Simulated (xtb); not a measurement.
xtb input (GFN-FF):

```bash
xtb mol.xyz --gfnff --opt tight --chrg 0 --uhf 0
```
mol.xyz:
```
7

C     -0.16236090    -1.63160929     0.00472890
C      0.56869988    -0.51929546    -0.00222610
C     -0.00500061     0.78581138    -0.00177715
H     -1.24346061    -1.60018079     0.01115878
H      0.31248639    -2.60293919     0.00410686
H      1.65159121    -0.55725999    -0.00865172
N     -0.44694960     1.85013432    -0.00156684
```

Output:

```
-----------------------------------------------------------
     |                   =====================                   |
     |                           x T B                           |
     |                   =====================                   |
     |                         S. Grimme                         |
     |          Mulliken Center for Theoretical Chemistry        |
     |                    University of Bonn                     |
      -----------------------------------------------------------

   xtb is free software: you can redistribute it and/or modify it under
   the terms of the GNU Lesser General Public License as published by
   the Free Software Foundation, either version 3 of the License, or
   (at your option) any later version.

   xtb is distributed in the hope that it will be useful,
   but WITHOUT ANY WARRANTY; without even the implied warranty of
   MERCHANTABILITY or FITNESS FOR A PARTICULAR PURPOSE.  See the
   GNU Lesser General Public License for more details.

   Cite this work as:
   * C. Bannwarth, E. Caldeweyher, S. Ehlert, A. Hansen, P. Pracht,
     J. Seibert, S. Spicher, S. Grimme, WIREs Comput. Mol. Sci., 2020, 11,
     e01493. DOI: 10.1002/wcms.1493

   for GFN2-xTB:
   * C. Bannwarth, S. Ehlert and S. Grimme., J. Chem. Theory Comput., 2019,
     15, 1652-1671. DOI: 10.1021/acs.jctc.8b01176
   for GFN1-xTB:
   * S. Grimme, C. Bannwarth, P. Shushkov, J. Chem. Theory Comput., 2017,
     13, 1989-2009. DOI: 10.1021/acs.jctc.7b00118
   for GFN0-xTB:
   * P. Pracht, E. Caldeweyher, S. Ehlert, S. Grimme, ChemRxiv, 2019, preprint.
     DOI: 10.26434/chemrxiv.8326202.v1
   for GFN-FF:
   * S. Spicher and S. Grimme, Angew. Chem. Int. Ed., 2020, 59, 15665-15673.
     DOI: 10.1002/anie.202004239

   for ALPB and GBSA implicit solvation:
   * S. Ehlert, M. Stahn, S. Spicher, S. Grimme, J. Chem. Theory Comput.,
     2021, 17, 4250-4261. DOI: 10.1021/acs.jctc.1c00471

   for ddCOSMO and CPCM-X implicit solvation:
   * M. Stahn, S. Ehlert, S. Grimme, J. Phys. Chem. A,
     2023, XX, XXXX-XXXX. DOI: 10.1021/acs.jpca.3c04382

   for DFT-D4:
   * E. Caldeweyher, C. Bannwarth and S. Grimme, J. Chem. Phys., 2017,
     147, 034112. DOI: 10.1063/1.4993215
   * E. Caldeweyher, S. Ehlert, A. Hansen, H. Neugebauer, S. Spicher,
     C. Bannwarth and S. Grimme, J. Chem. Phys., 2019, 150, 154122.
     DOI: 10.1063/1.5090222
   * E. Caldeweyher, J.-M. Mewes, S. Ehlert and S. Grimme, Phys. Chem. Chem. Phys.
     2020, 22, 8499-8512. DOI: 10.1039/D0CP00502A

   for sTDA-xTB:
   * S. Grimme and C. Bannwarth, J. Chem. Phys., 2016, 145, 054103.
     DOI: 10.1063/1.4959605

   in the mass-spec context:
   * V. Asgeirsson, C. Bauer and S. Grimme, Chem. Sci., 2017, 8, 4879.
[...]
 ANCopt (total)                0 d,  0 h,  0 min,  0.002 sec
 optimizer setup                ...        0 min,  0.000 sec (  4.080%)
 model hessian                  ...        0 min,  0.000 sec (  6.348%)
 ANC generation                 ...        0 min,  0.000 sec (  5.755%)
 coordinate transformation      ...        0 min,  0.000 sec (  1.793%)
 single point calculation       ...        0 min,  0.001 sec ( 32.251%)
 optimization log               ...        0 min,  0.000 sec ( 14.917%)
 hessian update                 ...        0 min,  0.000 sec (  1.288%)
 rational function              ...        0 min,  0.000 sec ( 18.132%)

================
 final structure:
================
7
 xtb: 6.7.1 (edcfbbe)
C           -0.15321385506625       -1.61806299807894        0.00464232884967
C            0.56803756239264       -0.51229410652699       -0.00223727410340
C            0.01068621773844        0.76265085760784       -0.00181598415998
H           -1.22403471422706       -1.57039272668253        0.01097369469729
H            0.29795837215078       -2.59099500743793        0.00416700766147
H            1.64459003157817       -0.56599463460803       -0.00858951986727
N           -0.46901785456673        1.81974959572658       -0.00136752307777

 Bond Distances (Angstroems)
 ---------------------------
C1-C2=1.3202         C1-H4=1.0719         C1-H5=1.0725         C2-C1=1.3202         C2-C3=1.3914         C2-H6=1.0779
C3-C2=1.3914         C3-N7=1.1609         H4-C1=1.0719         H5-C1=1.0725         H6-C2=1.0779         N7-C3=1.1609
 C  H  Rav=1.0741 sigma=0.0027  Rmin=1.0719  Rmax=1.0779     3
 C  C  Rav=1.3558 sigma=0.0356  Rmin=1.3202  Rmax=1.3914     2
 N  C  Rav=1.1609 sigma=0.0000  Rmin=1.1609  Rmax=1.1609     1

 selected bond angles (degree)
 --------------------
H4-C1-C2=120.57                H5-C1-C2=122.01                H5-C1-H4=117.43                C3-C2-C1=123.27
H6-C2-C1=120.26                H6-C2-C3=116.47                N7-C3-C2=179.20

 selected dihedral angles (degree)
 ---------------------------------
C3-C2-C1-H4=  0.00            C3-C2-C1-H5=180.00            H6-C2-C1-H4=180.00            H6-C2-C1-H5=  0.00
N7-C3-C2-C1=359.98            N7-C3-C2-H6=179.98
           -------------------------------------------------
          |                Final Singlepoint                |
           -------------------------------------------------
         :::::::::::::::::::::::::::::::::::::::::::::::::::::
         ::                     SUMMARY                     ::
         :::::::::::::::::::::::::::::::::::::::::::::::::::::
         :: total energy              -1.461783908527 Eh    ::
         :: gradient norm              0.000028645319 Eh/a0 ::
         ::.................................................::
         :: bond energy               -1.518071679088 Eh    ::
         :: angle energy               0.000394747571 Eh    ::
         :: torsion energy             0.000000000000 Eh    ::
         :: repulsion energy           0.085648496463 Eh    ::
         :: electrostat energy        -0.028177625544 Eh    ::
         :: dispersion energy         -0.002287003015 Eh    ::
         :: HB energy                 -0.000000000432 Eh    ::
         :: XB energy                  0.000000000000 Eh    ::
         :: bonded atm energy          0.000709155517 Eh    ::
         :: external energy            0.000000000000 Eh    ::
         :: add. restraining           0.000000000000 Eh    ::
         :: total charge               0.000000000000 e     ::
         :::::::::::::::::::::::::::::::::::::::::::::::::::::

           -------------------------------------------------
          |                Property Printout                |
           -------------------------------------------------

molecular dipole:
                 x           y           z       tot (Debye)
 q only:        0.388      -1.483       0.001       3.896
           -------------------------------------------------
          |                Geometry Summary                 |
           -------------------------------------------------

      molecular mass/u    :       53.0627332
   center of mass at/Å    :       -0.0138419       0.0809723      -0.0001032
  moments of inertia/u·Å² :        0.9880866E+01   0.9886931E+02   0.1087502E+03
rotational constants/cm⁻¹ :        0.1706089E+01   0.1705042E+00   0.1550125E+00

 * 5 selected distances

     #   Z          #   Z                                           value/Å
     1   6 C        2   6 C                                       1.3202182 (max)
     1   6 C        4   1 H                                       1.0719002 (min)
     1   6 C        5   1 H                                       1.0724521
     2   6 C        6   1 H                                       1.0779098
     3   6 C        7   7 N                                       1.1608506

 * 3 distinct bonds (by element types)

   Z      Z             #   av. dist./Å        max./Å        min./Å
   1 H    6 C           3     1.0740874     1.0779098     1.0719002
   6 C    6 C           1     1.3202182     1.3202182     1.3202182
   6 C    7 N           1     1.1608506     1.1608506     1.1608506

optimized geometry written to: xtbopt.xyz

           -------------------------------------------------
Note: The following floating-point exceptions are signalling: IEEE_UNDERFLOW_FLAG IEEE_DENORMAL
normal termination of xtb
          | TOTAL ENERGY               -1.461783908527 Eh   |
          | GRADIENT NORM               0.000028645319 Eh/α |
           -------------------------------------------------
########################################################################
[WARNING] Runtime exception occurred
-1- gfnff_setup: Could not read topology file.
########################################################################

------------------------------------------------------------------------
------------------------------------------------------------------------
 total:
 SCF:
 ANC optimizer:
```
